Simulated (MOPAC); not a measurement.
**C4H4N2 (pyrimidine) at AM1**

Aim: the adiabatic ionisation energy of C4H4N2 (pyrimidine) at AM1, from 2 runs. 

The calculation is run with MOPAC 23.2.5.

3 further runs of the same task are left out: 3 set aside as unsound or not needed.

**The experiment to reproduce.**

From CRC Handbook of Chemistry and Physics, for the gas at 298.15 K: heat of formation 46.8 kcal/mol.

The results are compared with them further down.

### 1 The structure to begin with

C4H4N2: 10 atoms, total charge 0, spin state singlet. SMILES: `c1cncnc1`. All atoms were displaced at random from a relaxed shape. The run starts from this shape.

Bond lengths: C1–C2 1.396 Å, C2–N3 1.343 Å, N3–C4 1.320 Å, C4–N5 1.302 Å, C1–C6 1.397 Å, N5–C6 1.302 Å, C1–H7 1.085 Å, C2–H8 1.059 Å, C4–H9 1.104 Å, C6–H10 1.085 Å. Some angles: C1–C2–N3 121.0°, C2–C1–C6 116.2°, C2–N3–C4 116.3°, N3–C4–N5 126.6°, C4–N5–C6 118.1°, C1–C6–N5 121.6°, C1–C2–H8 121.5°, N3–C2–H8 117.3°, C2–C1–H7 122.2°, C6–C1–H7 121.6°. A long bond or contact: C1–C4 2.648 Å.

### 2 A geometry optimisation at AM1

The input, mol.mop:

```
cycles=300 gnorm=0.02 disp gradients ef mullik am1 aux(precision=6) t=10m threads=1
job C4H4N2

C 0.717359 1 -0.369156 1 -0.806567 1
C -0.125406 1 -1.249088 1 -0.125961 1
N -0.993945 1 -0.802096 1 0.795475 1
C -0.940917 1 0.487868 1 1.072131 1
N -0.190511 1 1.377741 1 0.488496 1
C 0.648033 1 0.972195 1 -0.421410 1
H 1.403671 1 -0.704948 1 -1.576576 1
H -0.163455 1 -2.279125 1 -0.368830 1
H -1.647705 1 0.823647 1 1.850630 1
H 1.273933 1 1.726611 1 -0.885879 1
```

Command:

```bash
$ mopac mol.mop
```

mol.out, cut to the lines that bear on the results:

```text
MOPAC v23.2.5
AM1 CALCULATION RESULTS
[...]
 *  GNORM      - EXIT WHEN GRADIENT NORM DROPS BELOW 0.020
[...]
           Empirical Formula: C4 H4 N2  =    10 atoms
      MOLECULAR POINT GROUP   :   Cs
[...]
 CYCLE:     1 TIME:   0.000 TIME LEFT: 10.00M  GRAD.:   189.052 HEAT:  53.25757
[...]
 CYCLE:    30 TIME:   0.000 TIME LEFT: 10.00M  GRAD.:     0.013 HEAT:  43.83960
[...]
     SCF FIELD WAS ACHIEVED
[...]
                              SUM =         43.83960 KCAL/MOL = FINAL HEAT OF FORMATION
          TOTAL ENERGY            =       -980.24299 EV
          ELECTRONIC ENERGY       =      -3425.69475 EV
          CORE-CORE REPULSION     =       2445.45176 EV
          COSMO AREA              =        111.73 SQUARE ANGSTROMS
          COSMO VOLUME            =         99.21 CUBIC ANGSTROMS
          GRADIENT NORM           =          0.01334          =       0.00422 PER ATOM
          IONIZATION POTENTIAL    =         10.578049 EV
          HOMO LUMO ENERGIES (EV) =        -10.578 -0.235
          NO. OF FILLED LEVELS    =         15
          MOLECULAR WEIGHT        =         80.0890         POINT GROUP:  C2v
[...]
                             CARTESIAN COORDINATES
   1    C        0.728934106    -0.374199200    -0.813765304
   2    C       -0.138070652    -1.258623362    -0.143333418
   3    N       -0.996556600    -0.842556680     0.811223933
   4    C       -0.973825936     0.489690513     1.089255549
   5    N       -0.182003755     1.431761310     0.507606319
   6    C        0.664216108     0.982953957    -0.442982977
   7    H        1.420394450    -0.725138530    -1.587115606
   8    H       -0.149652235    -2.338652534    -0.374950946
   9    H       -1.675044969     0.845302776     1.872396209
  10    H        1.310268734     1.741019056    -0.920758516
           Empirical Formula: C4 H4 N2  =    10 atoms
[...]
              NET ATOMIC CHARGES AND DIPOLE CONTRIBUTIONS
  ATOM NO.   TYPE          CHARGE      No. of ELECS.   s-Pop       p-Pop
    1          C          -0.233122        4.2331     1.23464     2.99848
    2          C          -0.040015        4.0400     1.24831     2.79170
    3          N          -0.165363        5.1654     1.73031     3.43505
    4          C          -0.035719        4.0357     1.27917     2.75655
    5          N          -0.165349        5.1653     1.73030     3.43505
    6          C          -0.039992        4.0400     1.24832     2.79168
    7          H           0.154994        0.8450     0.84501
    8          H           0.166034        0.8340     0.83397
    9          H           0.192496        0.8075     0.80750
   10          H           0.166036        0.8340     0.83396
 DIPOLE           X         Y         Z       TOTAL
 POINT-CHG.     0.620    -0.315    -0.694     0.983
 HYBRID         0.671    -0.341    -0.750     1.062
 SUM            1.291    -0.655    -1.444     2.045
[...]
 * JOB ENDED NORMALLY *
[...]
```

Run time: 0.1 s. Hardware: 1 thread of Intel Xeon Platinum 8375C at 2.90GHz (Ice Lake), shared host.

The path in brief:

```tsv
step	energy from the first frame kept (eV)	largest force (eV/Å)
0	0.0000	5.0585
2	-0.3288	2.0194
4	-0.4026	0.3731
6	-0.4066	0.1738
8	-0.4076	0.1293
10	-0.4080	0.0954
12	-0.4080	0.1320
14	-0.4083	0.0471
16	-0.4084	0.0125
18	-0.4084	0.0087
20	-0.4084	0.0065
22	-0.4084	0.0034
24	-0.4084	0.0023
26	-0.4084	0.0014
28	-0.4084	0.0006
29	-0.4084	0.0003
```

After the run. Bond lengths: C1–C2 1.408 Å, C2–N3 1.350 Å, N3–C4 1.361 Å, C4–N5 1.361 Å, C1–C6 1.408 Å, N5–C6 1.349 Å, C1–H7 1.095 Å, C2–H8 1.105 Å, C4–H9 1.110 Å, C6–H10 1.105 Å. Some angles: C1–C2–N3 122.3°, C2–C1–C6 116.8°, C2–N3–C4 115.8°, N3–C4–N5 126.9°, C4–N5–C6 115.8°, C1–C6–N5 122.3°, C1–C2–H8 121.4°, N3–C2–H8 116.3°, C2–C1–H7 121.6°, C6–C1–H7 121.6°.

### 3 The doublet cation: a geometry optimisation at AM1

The input, mol.mop:

```
AM1 DISP DOUBLET GNORM=0.05 CHARGE=1 CYCLES=300 THREADS=1 AUX(PRECISION=6)
optimise of C4H4N2

C 0.728934 1 -0.374199 1 -0.813765 1
C -0.138071 1 -1.258623 1 -0.143333 1
N -0.996557 1 -0.842557 1 0.811224 1
C -0.973826 1 0.489691 1 1.089256 1
N -0.182004 1 1.431761 1 0.507606 1
C 0.664216 1 0.982954 1 -0.442983 1
H 1.420394 1 -0.725139 1 -1.587116 1
H -0.149652 1 -2.338653 1 -0.374951 1
H -1.675045 1 0.845303 1 1.872396 1
H 1.310269 1 1.741019 1 -0.920759 1
```

Command:

```bash
$ mopac mol.mop
```

mol.out, cut to the lines that bear on the results:

```text
MOPAC v23.2.5
AM1 CALCULATION RESULTS
[...]
 *  GNORM      - EXIT WHEN GRADIENT NORM DROPS BELOW 0.050
[...]
           Empirical Formula: C4 H4 N2  =    10 atoms
      MOLECULAR POINT GROUP   :   C2v
[...]
 CYCLE:     1 TIME:   0.008 TIME LEFT:  2.00D  GRAD.:   163.434 HEAT:  279.4137
[...]
 CYCLE:    33 TIME:   0.000 TIME LEFT:  2.00D  GRAD.:     0.026 HEAT:  273.6873
[...]
     SCF FIELD WAS ACHIEVED
[...]
                              SUM =        273.68727 KCAL/MOL = FINAL HEAT OF FORMATION
          TOTAL ENERGY            =       -970.27585 EV
          ELECTRONIC ENERGY       =      -3392.88220 EV
          CORE-CORE REPULSION     =       2422.60635 EV
          COSMO AREA              =        112.68 SQUARE ANGSTROMS
          COSMO VOLUME            =        100.27 CUBIC ANGSTROMS
          GRADIENT NORM           =          0.02636          =       0.00834 PER ATOM
          IONIZATION POTENTIAL    =         16.327426 EV
          ALPHA SOMO LUMO (EV)    =        -16.394 -7.328
          BETA  SOMO LUMO (EV)    =        -16.327 -9.381
          NO. OF ALPHA ELECTRONS  =         15
          NO. OF BETA  ELECTRONS  =         14
          MOLECULAR WEIGHT        =         80.0890         POINT GROUP:  C2v
[...]
              NET ATOMIC CHARGES AND DIPOLE CONTRIBUTIONS
  ATOM NO.   TYPE          CHARGE      No. of ELECS.   s-Pop       p-Pop
    1          C          -0.033702        4.0337     1.29761     2.73609
    2          C           0.051057        3.9489     1.28219     2.66675
    3          N          -0.123153        5.1232     1.73799     3.38517
    4          C           0.193324        3.8067     1.33047     2.47621
    5          N          -0.123129        5.1231     1.73797     3.38516
    6          C           0.051020        3.9490     1.28218     2.66680
    7          H           0.228105        0.7719     0.77189
    8          H           0.243325        0.7567     0.75667
    9          H           0.269820        0.7302     0.73018
   10          H           0.243333        0.7567     0.75667
 DIPOLE           X         Y         Z       TOTAL
 POINT-CHG.     1.255    -0.637    -1.406     1.990
 HYBRID         0.649    -0.329    -0.725     1.027
 SUM            1.904    -0.967    -2.131     3.016
[...]
                    (S**2)  =    0.772755
[...]
 * JOB ENDED NORMALLY *
[...]
```

It took 0.12 s on 1 thread of Intel Xeon Platinum 8375C at 2.90GHz (Ice Lake), shared host.

The path in brief:

```tsv
step	energy from the first frame kept (eV)	largest force (eV/Å)
0	0.0000	3.7382
2	-0.1297	2.5457
4	-0.2414	0.7468
6	-0.2471	0.1292
8	-0.2477	0.1277
10	-0.2481	0.0310
12	-0.2482	0.0811
14	-0.2483	0.0172
16	-0.2483	0.0171
18	-0.2483	0.0051
20	-0.2483	0.0023
22	-0.2483	0.0032
24	-0.2483	0.0011
26	-0.2483	0.0027
28	-0.2483	0.0065
30	-0.2483	0.0054
32	-0.2483	0.0006
```

After the run. Bond lengths: C1–C2 1.462 Å, C2–N3 1.323 Å, N3–C4 1.387 Å, C4–N5 1.387 Å, C1–C6 1.462 Å, N5–C6 1.323 Å, C1–H7 1.102 Å, C2–H8 1.116 Å, C4–H9 1.123 Å, C6–H10 1.116 Å. Some angles: C1–C2–N3 121.9°, C2–C1–C6 115.9°, C2–N3–C4 117.1°, N3–C4–N5 126.0°, C4–N5–C6 117.1°, C1–C6–N5 121.9°, C1–C2–H8 120.2°, N3–C2–H8 117.8°, C2–C1–H7 122.1°, C6–C1–H7 122.1°.

### 4 Outcome

Level: AM1.

| quantity | value |
| --- | --- |
| run 1, AM1: total energy at the end | -36.02327 Eh |
| run 1, AM1: dipole moment | 2.05 D |
| run 1, AM1: HOMO energy | -10.58 eV |
| run 1, AM1: LUMO energy | -0.23 eV |
| run 1, AM1: HOMO–LUMO gap | 10.34 eV |
| run 1, AM1: heat of formation | 43.8 kcal/mol |
| doublet cation: total energy at the end | -35.65698 Eh |
| doublet cation: HOMO energy (over α and β) | -16.33 eV |
| doublet cation: LUMO energy (over α and β) | -9.38 eV |
| doublet cation: heat of formation | 273.7 kcal/mol |
| doublet cation: ⟨S²⟩ | 0.773 |
| adiabatic ionisation energy (to the doublet cation, no zero-point term) | 9.967 eV |

What this shows: The adiabatic ionisation energy (to the doublet cation, no zero-point term) is 9.97 eV (962 kJ/mol). The optimisation (run 1, AM1) took 29 steps and changed the energy by -0.408 eV. Mulliken charges (run 1, AM1) run from -0.31 on C1 to +0.27 on H9. The measured heat of formation at 298 K is 46.8 kcal/mol (CRC Handbook of Chemistry and Physics); the method is off by -2.9 kcal/mol. The optimisation (doublet cation) took 32 steps and changed the energy by -0.248 eV.
